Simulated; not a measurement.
# BH₃OSi: single points with varied inputs, part 2 of 2

Gaussian basis; the settings change from run to run. Earlier steps stand in the parts before.

## 7. B3LYP5/x2c-TZVPPall

This run has coordinates scaled by 0.92.

File in.yaml:

```yaml
crystal:
  periodic: [false, false, false]
  atoms:
    - {symbol: B, position_ang: [-0.869889, -0.486645, -0.366550]}
    - {symbol: O, position_ang: [0.161512, -1.040895, 0.018267]}
    - {symbol: Si, position_ang: [0.433375, 0.540381, 0.178965]}
    - {symbol: H, position_ang: [-1.811305, -0.892407, -0.749089]}
    - {symbol: H, position_ang: [1.471267, 0.946103, -0.605906]}
    - {symbol: H, position_ang: [0.653772, 0.874493, 1.481902]}
basis:
  gaussian: {orbitals: x2c-TZVPPall}
hamiltonian: {xc: {name: B3LYP5}}
output: {forces: true}
```

Started as:

```
$ dft run in.yaml --threads 2 --pin off --events-out ev --progress --plain --max-ram 4352MiB
```

Standard output:

```text
Functional definition: B3LYP5
  name "B3LYP5"
  cite "Stephens, Devlin, Chabalowski & Frisch, J. Phys. Chem. 98, 11623 (1994) doi:10.1021/j100096a001"
  cite "Becke, Phys. Rev. A 38, 3098 (1988) doi:10.1103/PhysRevA.38.3098"
  cite "Lee, Yang & Parr, Phys. Rev. B 37, 785 (1988) doi:10.1103/PhysRevB.37.785"
  cite "Vosko, Wilk & Nusair, Can. J. Phys. 58, 1200 (1980) doi:10.1139/p80-159"
  parameter a0 = 0.2
  parameter ax = 0.72
  parameter ac = 0.81
  exchange = (1 - a0 - ax)*slater_x + ax*b88_x + a0*exact_x
  correlation = (1 - ac)*vwn5_c + ac*lyp_c
800 factors; their error is unknown
mean field evaluation 1: about -10659.8313 eV, gradient 5.8e1 eV
mean field evaluation 2: about -10642.3432 eV, gradient 1.1e2 eV
mean field evaluation 4: about -10665.8767 eV, gradient 5.3e0 eV
mean field evaluation 8: about -10665.9393 eV, gradient 3.6e-2 eV
mean field evaluation 16: about -10665.9502 eV, gradient 2.3e-5 eV
mean field -10665.95015024 eV, -391.9664383807 hartree, gradient 2.3e-5 eV, S^2 0.000000; 0 other end points of the search recorded, 0 dependent functions left out
the calculation of the forces begins
reference -10665.95036880 eV, -391.9664464124 hartree; 15, 15 occupied and 131, 131 virtual orbitals, 800 factors
Total energy: -10665.95036880 eV, -391.9664464124 hartree
Relativity: scalar
Atom 0 at    -0.869889    -0.486645    -0.366550 Å, force    -5.660193     1.923421    -2.150259 eV/Å
Atom 1 at     0.161512    -1.040895     0.018267 Å, force     4.748332    -6.469567     1.637249 eV/Å
Atom 2 at     0.433375     0.540381     0.178965 Å, force     0.901458     3.979793     0.489473 eV/Å
Atom 3 at    -1.811305    -0.892407    -0.749089 Å, force    -2.460915    -1.091387    -1.000997 eV/Å
Atom 4 at     1.471267     0.946103    -0.605906 Å, force     2.042345     0.899549    -1.548007 eV/Å
Atom 5 at     0.653772     0.874493     1.481902 Å, force     0.428973     0.758191     2.572541 eV/Å
Dipole moment:     0.025197     0.162070     0.015427 e Å
```

It took 2.1 s on 2 threads of Arm Neoverse V1, shared host.

Largest force 8.190 eV/Å, dipole 0.79 D.

## 8. PBE0/STO-3G

This run has atoms shaken by 0.08 Å, D3(BJ) with three-body dispersion, the search for lower states set to light.

File in.yaml:

```yaml
crystal:
  periodic: [false, false, false]
  atoms:
    - {symbol: B, position_ang: [-0.907324, -0.549494, -0.447852]}
    - {symbol: O, position_ang: [0.172220, -1.328809, -0.059139]}
    - {symbol: Si, position_ang: [0.373439, 0.522167, 0.312438]}
    - {symbol: H, position_ang: [-1.909620, -1.025124, -0.865188]}
    - {symbol: H, position_ang: [1.697262, 1.091037, -0.615476]}
    - {symbol: H, position_ang: [0.621857, 1.114179, 1.610507]}
basis:
  gaussian: {orbitals: STO-3G}
hamiltonian: {xc: {name: PBE0}, dispersion: d3bjatm}
scf: {lower_state_search: light}
output: {forces: true}
```

The command is unchanged.

Standard output:

```text
Functional definition: PBE0
  name "PBE0"
  cite "Adamo & Barone, J. Chem. Phys. 110, 6158 (1999) doi:10.1063/1.478522"
  cite "Perdew, Burke & Ernzerhof, Phys. Rev. Lett. 77, 3865 (1996) doi:10.1103/PhysRevLett.77.3865"
  parent pbe
  parameter a = 0.25
  parameter kappa = 0.804
  parameter beta = 0.06672455060314922
  exchange = (1 - a)*pbe_x(kappa = kappa, mu = beta*pi^2/3) + a*exact_x
  correlation = pbe_c(beta = beta)
273 factors; integrals over basis functions are off by at most 5.2e-5 eV
mean field evaluation 1: about -10512.0184 eV, gradient 2.5e1 eV
mean field evaluation 2: about -10501.8273 eV, gradient 6.9e1 eV
mean field evaluation 4: about -10514.3375 eV, gradient 1.9e0 eV
mean field evaluation 8: about -10514.3117 eV, gradient 2.0e-2 eV
mean field -10514.31168012 eV, -386.3938273879 hartree, gradient 1.4e-5 eV, S^2 0.000000; 0 other end points of the search recorded, 0 dependent functions left out
the calculation of the forces begins
reference -10514.31169230 eV, -386.3938278357 hartree; 15, 15 occupied and 7, 7 virtual orbitals, 273 factors
Total energy: -10514.38832820 eV, -386.3966441531 hartree
Atom 0 at    -0.907324    -0.549494    -0.447852 Å, force    -0.011258    -2.483404     0.188198 eV/Å
Atom 1 at     0.172220    -1.328809    -0.059139 Å, force    -0.508192     3.223619     0.560487 eV/Å
Atom 2 at     0.373439     0.522167     0.312438 Å, force     3.853074     0.728218    -3.166273 eV/Å
Atom 3 at    -1.909620    -1.025124    -0.865188 Å, force     0.238609     0.786822    -0.031782 eV/Å
Atom 4 at     1.697262     1.091037    -0.615476 Å, force    -3.266697    -1.516652     2.067873 eV/Å
Atom 5 at     0.621857     1.114179     1.610507 Å, force    -0.305536    -0.738603     0.381498 eV/Å
Dipole moment:     0.056629     0.246448     0.166884 e Å
```

Run time: 0.4 s. Hardware: 2 threads of Arm Neoverse V1, shared host.

Largest force 5.040 eV/Å, dipole 1.46 D.

## 9. B2GP-PLYP/cc-pVDZ

Options: unrestricted orbitals, the search for lower states set to full.

File in.yaml:

```yaml
crystal:
  periodic: [false, false, false]
  atoms:
    - {symbol: B, position_ang: [-0.945531, -0.528962, -0.398424]}
    - {symbol: O, position_ang: [0.175557, -1.131407, 0.019856]}
    - {symbol: Si, position_ang: [0.471060, 0.587370, 0.194528]}
    - {symbol: H, position_ang: [-1.968809, -0.970008, -0.814227]}
    - {symbol: H, position_ang: [1.599203, 1.028372, -0.658593]}
    - {symbol: H, position_ang: [0.710622, 0.950536, 1.610763]}
basis:
  gaussian: {orbitals: cc-pVDZ}
magnetization: {spin_polarized: true, initial_magnetization: 0}
hamiltonian: {xc: {name: B2GP-PLYP}}
scf: {lower_state_search: full}
output: {forces: true}
```

The command is unchanged.

Standard output:

```text
Functional definition: B2GP-PLYP
  name "B2GP-PLYP"
  cite "Karton, Tarnopolsky, Lamère, Schatz & Martin, J. Phys. Chem. A 112, 12868 (2008) doi:10.1021/jp801805p"
  cite "Becke, Phys. Rev. A 38, 3098 (1988) doi:10.1103/PhysRevA.38.3098"
  cite "Lee, Yang & Parr, Phys. Rev. B 37, 785 (1988) doi:10.1103/PhysRevB.37.785"
  parameter a = 0.65
  parameter c = 0.36
  exchange = (1 - a)*b88_x + a*exact_x
  correlation = (1 - c)*lyp_c + c*(mp2_os + mp2_ss)
571 factors; integrals over basis functions are off by at most 8.9e-4 eV
mean field evaluation 1: about -10634.6535 eV, gradient 2.7e1 eV
mean field evaluation 2: about -10634.7201 eV, gradient 2.7e1 eV
mean field evaluation 4: about -10637.5321 eV, gradient 1.6e0 eV
mean field evaluation 8: about -10637.5545 eV, gradient 6.5e-2 eV
mean field evaluation 16: about -10637.5545 eV, gradient 9.8e-6 eV
mean field -10637.55451145 eV, -390.9229179023 hartree, gradient 2.3e-6 eV, S^2 0.000000; 0 other end points of the search recorded, 0 dependent functions left out
7 core orbitals not correlated: weight in the atoms' cores, before any rotation towards them, 1.000 or more for the frozen orbitals, at most 0.000 for the correlated occupied ones
reference -10637.55461780 eV, -390.9229218107 hartree; 8, 8 occupied and 46, 46 virtual orbitals, 571 factors
second order -11.60819027 eV of doubles, -0.00000000 eV of singles
the calculation of the forces begins
Total energy: -10641.73356630 eV, -391.0764953353 hartree
Atom 0 at    -0.945531    -0.528962    -0.398424 Å, force    -0.329808     0.013497    -0.128757 eV/Å
Atom 1 at     0.175557    -1.131407     0.019856 Å, force     0.070241    -1.340367    -0.018431 eV/Å
Atom 2 at     0.471060     0.587370     0.194528 Å, force     0.306653     1.325136     0.165519 eV/Å
Atom 3 at    -1.968809    -0.970008    -0.814227 Å, force    -0.105940    -0.018549    -0.042090 eV/Å
Atom 4 at     1.599203     1.028372    -0.658593 Å, force     0.042698     0.011317    -0.022076 eV/Å
Atom 5 at     0.710622     0.950536     1.610763 Å, force     0.016156     0.008966     0.045836 eV/Å
Dipole moment:    -0.012191     0.225943     0.002980 e Å
```

Run time: 3.3 s. Hardware: 2 threads of Arm Neoverse V1, shared host.

Largest force 1.370 eV/Å, dipole 1.09 D, ⟨S²⟩ 0.000.

## 10. B97M-V/aug-pcseg-2

Changes to in.yaml since step 9:

```diff
@@ -10,6 +10,3 @@
 basis:
-  gaussian: {orbitals: cc-pVDZ}
-magnetization: {spin_polarized: true, initial_magnetization: 0}
-hamiltonian: {xc: {name: B2GP-PLYP}}
-scf: {lower_state_search: full}
-output: {forces: true}
+  gaussian: {orbitals: aug-pcseg-2}
+hamiltonian: {xc: {name: B97M-V}}
```

Same command.

Standard output:

```text
Functional definition: B97M-V
  name "B97M-V"
  cite "Mardirossian & Head-Gordon, J. Chem. Phys. 142, 074111 (2015) doi:10.1063/1.4907719"
  cite "Becke, J. Chem. Phys. 107, 8554 (1997) doi:10.1063/1.475007"
  cite "Vydrov & Van Voorhis, J. Chem. Phys. 133, 244103 (2010) doi:10.1063/1.3521275"
  # Of w^i u^j: cxij and so on, Table III.
  parameter cx00 = 1.000
  parameter cx01 = 1.308
  parameter cx02 = 1.901
  parameter cx10 = 0.416
  parameter cx11 = 3.070
  parameter css00 = 1.000
  parameter css02 = -1.855
  parameter css10 = -5.668
  parameter css32 = -20.497
  parameter css42 = -20.364
  parameter cos00 = 1.000
  parameter cos01 = 1.573
  parameter cos03 = -6.298
  parameter cos10 = 2.535
  parameter cos32 = -6.427
  parameter b = 6.0
  parameter c = 0.01
  gx(w, u) = cx00 + cx01*u + cx02*u^2 + (cx10 + cx11*u)*w
  gss(w, u) = css00 + css02*u^2 + css10*w + (css32*w^3 + css42*w^4)*u^2
  gos(w, u) = cos00 + cos01*u + cos03*u^3 + cos10*w + cos32*w^3*u^2
  exchange = spin_sum(e_x_unif_s*gx(b97_w, b97_u_x))
  correlation = spin_sum(e_c_pw_mod_same_spin*gss(b97_w, b97_u_same))
      + integral(e_c_pw_mod_opposite_spin*gos(b97_w_opposite, b97_u_opposite)) + vv10(b, c)
908 factors; their error is unknown
mean field evaluation 1: about -10642.8075 eV, gradient 5.5e1 eV
mean field evaluation 2: about -10600.7836 eV, gradient 1.4e2 eV
mean field evaluation 4: about -10648.6511 eV, gradient 9.3e0 eV
mean field evaluation 8: about -10648.8671 eV, gradient 2.0e-1 eV
mean field evaluation 16: about -10648.8376 eV, gradient 1.5e-4 eV
mean field -10648.83763859 eV, -391.3375651768 hartree, gradient 4.3e-5 eV, S^2 0.000000; 0 other end points of the search recorded, 0 dependent functions left out
reference -10648.83772190 eV, -391.3375682383 hartree; 15, 15 occupied and 196, 196 virtual orbitals, 908 factors
Total energy: -10648.83772190 eV, -391.3375682383 hartree
```

Wall time 10 s (2 threads of Arm Neoverse V1, shared host); peak memory 0.28 GiB.

## 11. All runs side by side

```
              level  charge  multiplicity              geometry  functions  energy (eV)   time
    MP2/aug-pcseg-2       0             1                shaken        211   -10631.618  3.7 s
  PBE0/x2c-TZVPPall       1             2               relaxed        146   -10653.483   13 s
   PBEsol/def2-TZVP       0             1               relaxed        117   -10618.652  1.1 s
     B2PLYP/cc-pVDZ       0             1               relaxed         61   -10643.599  1.1 s
  HSE06/aug-cc-pVDZ       0             1  shaken, point charge        100   -10643.082  1.9 s
B3LYP5/x2c-TZVPPall       0             1                scaled        146   -10665.950  2.1 s
        PBE0/STO-3G       0             1                shaken         22   -10514.388  0.4 s
  B2GP-PLYP/cc-pVDZ       0             1               relaxed         61   -10641.734  3.3 s
 B97M-V/aug-pcseg-2       0             1               relaxed        211   -10648.838   10 s
```

## 12. Results

What follows sums up all 2 parts.

| quantity | value |
| --- | --- |
| runs | 9 |
| quickest | PBE0/STO-3G, 0.4 s |
| slowest | PBE0/x2c-TZVPPall, 13 s |
| spread of total energies, same state and geometry | 30.2 eV |
| dipole, same state and geometry | 0.91 to 1.09 D |

In words: Run time spans a factor of 33, from PBE0/STO-3G to PBE0/x2c-TZVPPall. The jobs differ in tasks and options as well as level. The totals spread over 30 eV; they can't be compared across methods or bases. At the PBE0-D4/def2-TZVP geometry and in the same state, runs without warnings or point charges leave forces up to 1.41 eV/Å (B2PLYP/cc-pVDZ), against 8.2 eV/Å where the atoms were moved. At that geometry and state the dipole changes by 20 % between the lowest and highest value.
